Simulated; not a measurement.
**NaC (quartet): B2PLYP, RPA-PBE over a scan of the distance C1–Na2, cc-pVTZ**

How well do these functionals follow the top wave-function level for NaC (quartet) over a scan of the distance C1–Na2?

Computed with an electronic-structure code, Gaussian basis. Level: cc-pVTZ, all electrons in the functionals, frozen cores in the correlation of double hybrids and RPA.

The runs, in order: B2PLYP, RPA-PBE, at 1.817 Å; 1.977 Å; 2.229 Å; 2.394 Å; 2.681 Å; 3.147 Å; 3.643 Å; 4.100 Å; 4.855 Å; 6.075 Å; 7.389 Å.

55 further runs of the same task are left out: 42 for a known fault of the program, 10 that didn't finish, 3 set aside as unsound or not needed. Runs told in other sessions of the task aren't counted.

### 1 The system

The geometry derives from a PBE0/def2-TZVP stationary point (not a proven minimum). One bond is set to the value named and the two fragments are kept rigid.

2 atoms, charge 0, spin multiplicity 4.

Atoms are counted from 1 here; the program's logs count them from 0.

Bond lengths: C1–Na2 2.229 Å.

No dispersion term is added.

The geometry shown and the zero of energy belong to the point 2.229 Å. The yardstick, FCI, and other wave-function levels (R restricted, U unrestricted, valence and pair active spaces) come from earlier runs.

### 2 B2PLYP, 1.817 Å

Input file in.yaml:

```yaml
crystal:
  periodic: [false, false, false]
  atoms:
    - {symbol: C, position_ang: [0.000000, 0.000000, 0.000000]}
    - {symbol: Na, position_ang: [0.000000, 0.000000, 1.817000]}
basis:
  gaussian: {orbitals: cc-pVTZ}
magnetization: {spin_polarized: true, initial_magnetization: 3}
hamiltonian: {xc: {name: B2PLYP}}
correlation: {electrons: outside_noble_gas}
```

On the command line:

```
dft run in.yaml --threads 1 --pin off --events-out ev --progress --plain --max-ram 2393MiB
```

The program printed:

```text
Functional definition: B2PLYP
  name "B2PLYP"
  cite "Grimme, J. Chem. Phys. 124, 034108 (2006) doi:10.1063/1.2148954"
  cite "Becke, Phys. Rev. A 38, 3098 (1988) doi:10.1103/PhysRevA.38.3098"
  cite "Lee, Yang & Parr, Phys. Rev. B 37, 785 (1988) doi:10.1103/PhysRevB.37.785"
  parameter a = 0.53
  parameter c = 0.27
  exchange = (1 - a)*b88_x + a*exact_x
  correlation = (1 - c)*lyp_c + c*(mp2_os + mp2_ss)
369 factors; integrals over basis functions are off by at most 6.3e-4 eV
mean field evaluation 1: about -5440.4334 eV, gradient 1.6e1 eV
mean field evaluation 2: about -5440.4919 eV, gradient 1.6e1 eV
mean field evaluation 4: about -5442.0624 eV, gradient 8.0e-1 eV
mean field evaluation 8: about -5442.0769 eV, gradient 5.1e-2 eV
mean field evaluation 16: about -5442.0771 eV, gradient 4.4e-5 eV
mean field -5442.07705022 eV, -199.9926428234 hartree, gradient 7.0e-6 eV, S^2 3.754447; 0 other end points of the search recorded, 0 dependent functions left out
6 core orbitals not correlated: weight in the atoms' cores, before any rotation towards them, 0.997 or more for the frozen orbitals, at most 0.002 for the correlated occupied ones
reference -5442.07719621 eV, -199.9926481882 hartree; 4, 1 occupied and 54, 57 virtual orbitals, 369 factors
second order -3.10504075 eV of doubles, -0.00000000 eV of singles
Total energy: -5442.91555721 eV, -200.0234573867 hartree
```

Wall time 2.2 s (1 thread of Arm Neoverse V1, shared host).

From the report: ⟨S²⟩ of the determinant 3.754 (pure quartet: 3.75).

### 3 B2PLYP, 1.977 Å

in.yaml, as its differences from that of step 2:

```diff
@@ -4,3 +4,3 @@
     - {symbol: C, position_ang: [0.000000, 0.000000, 0.000000]}
-    - {symbol: Na, position_ang: [0.000000, 0.000000, 1.817000]}
+    - {symbol: Na, position_ang: [0.000000, 0.000000, 1.977000]}
 basis:
```

The command is unchanged.

The program printed (excerpt; [...] marks lines left out):

```text
Functional definition: B2PLYP
  name "B2PLYP"
  cite "Grimme, J. Chem. Phys. 124, 034108 (2006) doi:10.1063/1.2148954"
  cite "Becke, Phys. Rev. A 38, 3098 (1988) doi:10.1103/PhysRevA.38.3098"
  cite "Lee, Yang & Parr, Phys. Rev. B 37, 785 (1988) doi:10.1103/PhysRevB.37.785"
[...]
369 factors; integrals over basis functions are off by at most 7.2e-4 eV
[...]
mean field -5442.69178262 eV, -200.0152338224 hartree, gradient 5.4e-6 eV, S^2 3.754124; 0 other end points of the search recorded, 0 dependent functions left out
6 core orbitals not correlated: weight in the atoms' cores, before any rotation towards them, 0.999 or more for the frozen orbitals, at most 0.001 for the correlated occupied ones
reference -5442.69193147 eV, -200.0152392925 hartree; 4, 1 occupied and 54, 57 virtual orbitals, 369 factors
second order -3.12039707 eV of doubles, -0.00000000 eV of singles
Total energy: -5443.53443868 eV, -200.0462008614 hartree
```

It took 2.3 s on 1 thread of Arm Neoverse V1, shared host.

From the report: ⟨S²⟩ of the determinant 3.754 (pure quartet: 3.75).

### 4 B2PLYP, 2.229 Å

in.yaml, as its differences from that of step 3:

```diff
@@ -4,3 +4,3 @@
     - {symbol: C, position_ang: [0.000000, 0.000000, 0.000000]}
-    - {symbol: Na, position_ang: [0.000000, 0.000000, 1.977000]}
+    - {symbol: Na, position_ang: [0.000000, 0.000000, 2.228800]}
 basis:
```

Same command.

The program printed (excerpt; [...] marks lines left out):

```text
Functional definition: B2PLYP
  name "B2PLYP"
  cite "Grimme, J. Chem. Phys. 124, 034108 (2006) doi:10.1063/1.2148954"
  cite "Becke, Phys. Rev. A 38, 3098 (1988) doi:10.1103/PhysRevA.38.3098"
  cite "Lee, Yang & Parr, Phys. Rev. B 37, 785 (1988) doi:10.1103/PhysRevB.37.785"
[...]
367 factors; integrals over basis functions are off by at most 1.3e-3 eV
[...]
mean field -5442.96076419 eV, -200.0251187127 hartree, gradient 8.6e-6 eV, S^2 3.753794; 2 other end points of the search recorded, 0 dependent functions left out
6 core orbitals not correlated: weight in the atoms' cores, before any rotation towards them, 1.000 or more for the frozen orbitals, at most 0.000 for the correlated occupied ones
reference -5442.96091689 eV, -200.0251243243 hartree; 4, 1 occupied and 54, 57 virtual orbitals, 367 factors
second order -3.15830852 eV of doubles, -0.00000000 eV of singles
Total energy: -5443.81366019 eV, -200.0564620626 hartree
```

It took 3.5 s on 1 thread of Arm Neoverse V1, shared host.

From the report: ⟨S²⟩ of the determinant 3.754 (pure quartet: 3.75).

### 5 B2PLYP, 2.394 Å

in.yaml, as its differences from that of step 4:

```diff
@@ -4,3 +4,3 @@
     - {symbol: C, position_ang: [0.000000, 0.000000, 0.000000]}
-    - {symbol: Na, position_ang: [0.000000, 0.000000, 2.228800]}
+    - {symbol: Na, position_ang: [0.000000, 0.000000, 2.394000]}
 basis:
```

The command is unchanged.

The program printed (excerpt; [...] marks lines left out):

```text
Functional definition: B2PLYP
  name "B2PLYP"
  cite "Grimme, J. Chem. Phys. 124, 034108 (2006) doi:10.1063/1.2148954"
  cite "Becke, Phys. Rev. A 38, 3098 (1988) doi:10.1103/PhysRevA.38.3098"
  cite "Lee, Yang & Parr, Phys. Rev. B 37, 785 (1988) doi:10.1103/PhysRevB.37.785"
[...]
369 factors; integrals over basis functions are off by at most 8.6e-4 eV
[...]
mean field -5442.90542922 eV, -200.0230851899 hartree, gradient 1.7e-6 eV, S^2 3.753622; 2 other end points of the search recorded, 0 dependent functions left out
6 core orbitals not correlated: weight in the atoms' cores, before any rotation towards them, 1.000 or more for the frozen orbitals, at most 0.000 for the correlated occupied ones
reference -5442.90558340 eV, -200.0230908559 hartree; 4, 1 occupied and 54, 57 virtual orbitals, 369 factors
second order -3.18496640 eV of doubles, -0.00000000 eV of singles
Total energy: -5443.76552432 eV, -200.0546931020 hartree
```

Run time: 3.8 s. Hardware: 1 thread of Arm Neoverse V1, shared host.

From the report: ⟨S²⟩ of the determinant 3.754 (pure quartet: 3.75).

From 2.229 Å: +1.1 kcal/mol.

### 6 B2PLYP, 2.681 Å

in.yaml, as its differences from that of step 5:

```diff
@@ -4,3 +4,3 @@
     - {symbol: C, position_ang: [0.000000, 0.000000, 0.000000]}
-    - {symbol: Na, position_ang: [0.000000, 0.000000, 2.394000]}
+    - {symbol: Na, position_ang: [0.000000, 0.000000, 2.681000]}
 basis:
```

The command is unchanged.

The program printed (excerpt; [...] marks lines left out):

```text
Functional definition: B2PLYP
  name "B2PLYP"
  cite "Grimme, J. Chem. Phys. 124, 034108 (2006) doi:10.1063/1.2148954"
  cite "Becke, Phys. Rev. A 38, 3098 (1988) doi:10.1103/PhysRevA.38.3098"
  cite "Lee, Yang & Parr, Phys. Rev. B 37, 785 (1988) doi:10.1103/PhysRevB.37.785"
[...]
369 factors; integrals over basis functions are off by at most 9.7e-4 eV
[...]
mean field -5442.63884795 eV, -200.0132885092 hartree, gradient 1.9e-6 eV, S^2 3.753487; 4 other end points of the search recorded, 0 dependent functions left out
6 core orbitals not correlated: weight in the atoms' cores, before any rotation towards them, 1.000 or more for the frozen orbitals, at most 0.000 for the correlated occupied ones
reference -5442.63900237 eV, -200.0132941837 hartree; 4, 1 occupied and 54, 57 virtual orbitals, 369 factors
second order -3.21821779 eV of doubles, -0.00000000 eV of singles
Total energy: -5443.50792117 eV, -200.0452263608 hartree
```

Run time: 3.9 s. Hardware: 1 thread of Arm Neoverse V1, shared host.

From the report: ⟨S²⟩ of the determinant 3.753 (pure quartet: 3.75).

From 2.229 Å: +7.1 kcal/mol.

### 7 B2PLYP, 3.147 Å

in.yaml, as its differences from that of step 6:

```diff
@@ -4,3 +4,3 @@
     - {symbol: C, position_ang: [0.000000, 0.000000, 0.000000]}
-    - {symbol: Na, position_ang: [0.000000, 0.000000, 2.681000]}
+    - {symbol: Na, position_ang: [0.000000, 0.000000, 3.147000]}
 basis:
```

Launched as before.

The program printed (excerpt; [...] marks lines left out):

```text
Functional definition: B2PLYP
  name "B2PLYP"
  cite "Grimme, J. Chem. Phys. 124, 034108 (2006) doi:10.1063/1.2148954"
  cite "Becke, Phys. Rev. A 38, 3098 (1988) doi:10.1103/PhysRevA.38.3098"
  cite "Lee, Yang & Parr, Phys. Rev. B 37, 785 (1988) doi:10.1103/PhysRevB.37.785"
[...]
369 factors; integrals over basis functions are off by at most 1.2e-3 eV
[...]
mean field -5442.14391525 eV, -199.9951000676 hartree, gradient 2.1e-6 eV, S^2 3.754179; 6 other end points of the search recorded, 0 dependent functions left out
6 core orbitals not correlated: weight in the atoms' cores, before any rotation towards them, 1.000 or more for the frozen orbitals, at most 0.000 for the correlated occupied ones
reference -5442.14406593 eV, -199.9951056051 hartree; 4, 1 occupied and 54, 57 virtual orbitals, 369 factors
second order -3.14313906 eV of doubles, -0.00000000 eV of singles
Total energy: -5442.99271347 eV, -200.0262928271 hartree
```

It took 4.8 s on 1 thread of Arm Neoverse V1, shared host.

From the report: ⟨S²⟩ of the determinant 3.754 (pure quartet: 3.75).

From 2.229 Å: +18.9 kcal/mol.

### 8 B2PLYP, 3.643 Å

in.yaml, as its differences from that of step 7:

```diff
@@ -4,3 +4,3 @@
     - {symbol: C, position_ang: [0.000000, 0.000000, 0.000000]}
-    - {symbol: Na, position_ang: [0.000000, 0.000000, 3.147000]}
+    - {symbol: Na, position_ang: [0.000000, 0.000000, 3.643000]}
 basis:
```

The command is unchanged.

The program printed (excerpt; [...] marks lines left out):

```text
Functional definition: B2PLYP
  name "B2PLYP"
  cite "Grimme, J. Chem. Phys. 124, 034108 (2006) doi:10.1063/1.2148954"
  cite "Becke, Phys. Rev. A 38, 3098 (1988) doi:10.1103/PhysRevA.38.3098"
  cite "Lee, Yang & Parr, Phys. Rev. B 37, 785 (1988) doi:10.1103/PhysRevB.37.785"
[...]
365 factors; integrals over basis functions are off by at most 1.5e-3 eV
[...]
mean field -5441.78253106 eV, -199.9818194438 hartree, gradient 4.1e-6 eV, S^2 3.754766; 6 other end points of the search recorded, 0 dependent functions left out
6 core orbitals not correlated: weight in the atoms' cores, before any rotation towards them, 1.000 or more for the frozen orbitals, at most 0.000 for the correlated occupied ones
reference -5441.78267249 eV, -199.9818246414 hartree; 4, 1 occupied and 54, 57 virtual orbitals, 365 factors
second order -2.88388428 eV of doubles, -0.00000000 eV of singles
Total energy: -5442.56132125 eV, -200.0104394554 hartree
```

Wall time 8 s (1 thread of Arm Neoverse V1, shared host).

From the report: ⟨S²⟩ of the determinant 3.755 (pure quartet: 3.75).

From 2.229 Å: +28.9 kcal/mol.

### 9 B2PLYP, 4.100 Å

in.yaml, as its differences from that of step 8:

```diff
@@ -4,3 +4,3 @@
     - {symbol: C, position_ang: [0.000000, 0.000000, 0.000000]}
-    - {symbol: Na, position_ang: [0.000000, 0.000000, 3.643000]}
+    - {symbol: Na, position_ang: [0.000000, 0.000000, 4.100000]}
 basis:
```

Launched as before.

The program printed (excerpt; [...] marks lines left out):

```text
Functional definition: B2PLYP
  name "B2PLYP"
  cite "Grimme, J. Chem. Phys. 124, 034108 (2006) doi:10.1063/1.2148954"
  cite "Becke, Phys. Rev. A 38, 3098 (1988) doi:10.1103/PhysRevA.38.3098"
  cite "Lee, Yang & Parr, Phys. Rev. B 37, 785 (1988) doi:10.1103/PhysRevB.37.785"
[...]
365 factors; integrals over basis functions are off by at most 9.8e-4 eV
[...]
mean field -5441.59262565 eV, -199.9748405486 hartree, gradient 5.1e-6 eV, S^2 3.754817; 7 other end points of the search recorded, 0 dependent functions left out
6 core orbitals not correlated: weight in the atoms' cores, before any rotation towards them, 1.000 or more for the frozen orbitals, at most 0.000 for the correlated occupied ones
reference -5441.59276941 eV, -199.9748458319 hartree; 4, 1 occupied and 54, 57 virtual orbitals, 365 factors
second order -2.65910303 eV of doubles, -0.00000000 eV of singles
Total energy: -5442.31072723 eV, -200.0012302951 hartree
```

Run time: 8.5 s. Hardware: 1 thread of Arm Neoverse V1, shared host.

From the report: ⟨S²⟩ of the determinant 3.755 (pure quartet: 3.75).

From 2.229 Å: +34.7 kcal/mol.

### 10 B2PLYP, 4.855 Å

in.yaml, as its differences from that of step 9:

```diff
@@ -4,3 +4,3 @@
     - {symbol: C, position_ang: [0.000000, 0.000000, 0.000000]}
-    - {symbol: Na, position_ang: [0.000000, 0.000000, 4.100000]}
+    - {symbol: Na, position_ang: [0.000000, 0.000000, 4.855000]}
 basis:
```

The command is unchanged.

The program printed (excerpt; [...] marks lines left out):

```text
Functional definition: B2PLYP
  name "B2PLYP"
  cite "Grimme, J. Chem. Phys. 124, 034108 (2006) doi:10.1063/1.2148954"
  cite "Becke, Phys. Rev. A 38, 3098 (1988) doi:10.1103/PhysRevA.38.3098"
  cite "Lee, Yang & Parr, Phys. Rev. B 37, 785 (1988) doi:10.1103/PhysRevB.37.785"
[...]
365 factors; integrals over basis functions are off by at most 9.1e-4 eV
[...]
mean field -5441.44637126 eV, -199.9694657988 hartree, gradient 9.3e-7 eV, S^2 3.754982; 7 other end points of the search recorded, 0 dependent functions left out
6 core orbitals not correlated: weight in the atoms' cores, before any rotation towards them, 1.000 or more for the frozen orbitals, at most 0.000 for the correlated occupied ones
reference -5441.44652115 eV, -199.9694713075 hartree; 4, 1 occupied and 54, 57 virtual orbitals, 365 factors
second order -2.41182228 eV of doubles, -0.00000000 eV of singles
Total energy: -5442.09771317 eV, -199.9934021727 hartree
```

Run time: 10 s. Hardware: 1 thread of Arm Neoverse V1, shared host.

From the report: ⟨S²⟩ of the determinant 3.755 (pure quartet: 3.75).

From 2.229 Å: +39.6 kcal/mol.

### 11 B2PLYP, 6.075 Å

in.yaml, as its differences from that of step 10:

```diff
@@ -4,3 +4,3 @@
     - {symbol: C, position_ang: [0.000000, 0.000000, 0.000000]}
-    - {symbol: Na, position_ang: [0.000000, 0.000000, 4.855000]}
+    - {symbol: Na, position_ang: [0.000000, 0.000000, 6.075000]}
 basis:
```

Launched as before.

The program printed (excerpt; [...] marks lines left out):

```text
Functional definition: B2PLYP
  name "B2PLYP"
  cite "Grimme, J. Chem. Phys. 124, 034108 (2006) doi:10.1063/1.2148954"
  cite "Becke, Phys. Rev. A 38, 3098 (1988) doi:10.1103/PhysRevA.38.3098"
  cite "Lee, Yang & Parr, Phys. Rev. B 37, 785 (1988) doi:10.1103/PhysRevB.37.785"
[...]
365 factors; integrals over basis functions are off by at most 7.3e-4 eV
[...]
mean field -5441.38976500 eV, -199.9673855571 hartree, gradient 3.9e-6 eV, S^2 3.755146; 6 other end points of the search recorded, 0 dependent functions left out
6 core orbitals not correlated: weight in the atoms' cores, before any rotation towards them, 1.000 or more for the frozen orbitals, at most 0.000 for the correlated occupied ones
reference -5441.38992647 eV, -199.9673914913 hartree; 4, 1 occupied and 54, 57 virtual orbitals, 365 factors
second order -2.26671257 eV of doubles, -0.00000000 eV of singles
Total energy: -5442.00193886 eV, -199.9898825319 hartree
```

Run time: 10 s. Hardware: 1 thread of Arm Neoverse V1, shared host.

From the report: ⟨S²⟩ of the determinant 3.755 (pure quartet: 3.75).

From 2.229 Å: +41.8 kcal/mol.

### 12 B2PLYP, 7.389 Å

in.yaml, as its differences from that of step 11:

```diff
@@ -4,3 +4,3 @@
     - {symbol: C, position_ang: [0.000000, 0.000000, 0.000000]}
-    - {symbol: Na, position_ang: [0.000000, 0.000000, 6.075000]}
+    - {symbol: Na, position_ang: [0.000000, 0.000000, 7.389000]}
 basis:
```

The command is unchanged.

The program printed (excerpt; [...] marks lines left out):

```text
Functional definition: B2PLYP
  name "B2PLYP"
  cite "Grimme, J. Chem. Phys. 124, 034108 (2006) doi:10.1063/1.2148954"
  cite "Becke, Phys. Rev. A 38, 3098 (1988) doi:10.1103/PhysRevA.38.3098"
  cite "Lee, Yang & Parr, Phys. Rev. B 37, 785 (1988) doi:10.1103/PhysRevB.37.785"
[...]
365 factors; integrals over basis functions are off by at most 6.6e-4 eV
[...]
mean field -5441.38427004 eV, -199.9671836212 hartree, gradient 1.6e-10 eV, S^2 3.755127; 6 other end points of the search recorded, 0 dependent functions left out
6 core orbitals not correlated: weight in the atoms' cores, before any rotation towards them, 1.000 or more for the frozen orbitals, at most 0.000 for the correlated occupied ones
reference -5441.38444419 eV, -199.9671900210 hartree; 4, 1 occupied and 54, 57 virtual orbitals, 365 factors
second order -2.24967969 eV of doubles, -0.00000000 eV of singles
Total energy: -5441.99185770 eV, -199.9895120560 hartree
```

Run time: 22 s. Hardware: 1 thread of Arm Neoverse V1, shared host.

From the report: ⟨S²⟩ of the determinant 3.755 (pure quartet: 3.75).

From 2.229 Å: +42.0 kcal/mol.

### 13 RPA-PBE, 1.817 Å

Input file in.yaml:

```yaml
crystal:
  periodic: [false, false, false]
  atoms:
    - {symbol: C, position_ang: [0.000000, 0.000000, 0.000000]}
    - {symbol: Na, position_ang: [0.000000, 0.000000, 1.817000]}
basis:
  gaussian: {orbitals: cc-pVTZ}
magnetization: {spin_polarized: true, initial_magnetization: 3}
hamiltonian: {xc: {name: PBE}}
correlation: {method: rpa, electrons: outside_noble_gas}
```

Launched as before.

The program printed (excerpt; [...] marks lines left out):

```text
Functional definition: PBE
  name "PBE"
  cite "Perdew, Burke & Ernzerhof, Phys. Rev. Lett. 77, 3865 (1996) doi:10.1103/PhysRevLett.77.3865"
  parent pbe
[...]
369 factors; integrals over basis functions are off by at most 6.3e-4 eV
[...]
mean field -5442.44691328 eV, -200.0062350398 hartree, gradient 9.0e-6 eV, S^2 3.752469; 1 other end points of the search recorded, 0 dependent functions left out
6 core orbitals not correlated: weight in the atoms' cores, before any rotation towards them, 0.995 or more for the frozen orbitals, at most 0.003 for the correlated occupied ones
reference -5429.93387768 eV, -199.5463894635 hartree; 4, 1 occupied and 54, 57 virtual orbitals, 369 factors
Total energy: -5435.28479579 eV, -199.7430320771 hartree
```

It took 2.7 s on 1 thread of Arm Neoverse V1, shared host.

From the report: ⟨S²⟩ of the determinant 3.752 (pure quartet: 3.75).

### 14 RPA-PBE, 1.977 Å

in.yaml, as its differences from that of step 13:

```diff
@@ -4,3 +4,3 @@
     - {symbol: C, position_ang: [0.000000, 0.000000, 0.000000]}
-    - {symbol: Na, position_ang: [0.000000, 0.000000, 1.817000]}
+    - {symbol: Na, position_ang: [0.000000, 0.000000, 1.977000]}
 basis:
```

Launched as before.

The program printed (excerpt; [...] marks lines left out):

```text
Functional definition: PBE
  name "PBE"
  cite "Perdew, Burke & Ernzerhof, Phys. Rev. Lett. 77, 3865 (1996) doi:10.1103/PhysRevLett.77.3865"
  parent pbe
[...]
369 factors; integrals over basis functions are off by at most 7.2e-4 eV
[...]
mean field -5443.04627638 eV, -200.0282612278 hartree, gradient 8.9e-7 eV, S^2 3.752310; 0 other end points of the search recorded, 0 dependent functions left out
6 core orbitals not correlated: weight in the atoms' cores, before any rotation towards them, 0.998 or more for the frozen orbitals, at most 0.001 for the correlated occupied ones
reference -5430.59738588 eV, -199.5707729400 hartree; 4, 1 occupied and 54, 57 virtual orbitals, 369 factors
Total energy: -5435.96528614 eV, -199.7680396361 hartree
```

It took 2.4 s on 1 thread of Arm Neoverse V1, shared host.

From the report: ⟨S²⟩ of the determinant 3.752 (pure quartet: 3.75).

### 15 RPA-PBE, 2.229 Å

in.yaml, as its differences from that of step 14:

```diff
@@ -4,3 +4,3 @@
     - {symbol: C, position_ang: [0.000000, 0.000000, 0.000000]}
-    - {symbol: Na, position_ang: [0.000000, 0.000000, 1.977000]}
+    - {symbol: Na, position_ang: [0.000000, 0.000000, 2.228800]}
 basis:
```

Launched as before.

The program printed (excerpt; [...] marks lines left out):

```text
Functional definition: PBE
  name "PBE"
  cite "Perdew, Burke & Ernzerhof, Phys. Rev. Lett. 77, 3865 (1996) doi:10.1103/PhysRevLett.77.3865"
  parent pbe
[...]
367 factors; integrals over basis functions are off by at most 1.3e-3 eV
[...]
mean field -5443.32941963 eV, -200.0386665503 hartree, gradient 1.9e-6 eV, S^2 3.752170; 0 other end points of the search recorded, 0 dependent functions left out
6 core orbitals not correlated: weight in the atoms' cores, before any rotation towards them, 0.999 or more for the frozen orbitals, at most 0.000 for the correlated occupied ones
reference -5430.88376204 eV, -199.5812970699 hartree; 4, 1 occupied and 54, 57 virtual orbitals, 367 factors
Total energy: -5436.31784864 eV, -199.7809960688 hartree
```

Wall time 2.2 s (1 thread of Arm Neoverse V1, shared host).

From the report: ⟨S²⟩ of the determinant 3.752 (pure quartet: 3.75).

(Continued in part 2 of 2.)
